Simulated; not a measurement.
In r²SCAN (plane waves, PAW), LaSi2 in the tetragonal phase (I4_1/amd; La on 4b, Si on 8e) relaxes to a = 4.373 Å, c = 13.713 Å. Its formation energy from the elements is -0.71 eV/atom, with no fitted shifts.

Electronic character: metallic (no gap).

Measured, for comparison: ΔH_f (eV/atom) -0.59 [room temperature; 298 K; as given in Amanda Wang, Ryan Kingsbury, Matthew McDermott et al., Scientific Reports (2021), doi:10.1038/s41598-021-94550-5] against -0.71. The calculation is for a static lattice.

The workflow started from a Materials Project entry (that database holds measured and hypothetical structures alike); the Crystallography Open Database files this formula in space group No. 141, but the cells were not matched. Its standing as an ambient phase is unchecked. The cell was relaxed with r²SCAN under the symmetry of its start; its stability against distortions is not shown here. The references are the lowest solids computed at this level, not always the standard phases. Scalar-relativistic: spin–orbit coupling is off unless named, which matters more the heavier the elements.

Potentials: the earlier of the program's two PAW sets. The files were generated under PBE; for other functionals the program regenerates the frozen cores, and for LDA and PBEsol the local potential too.
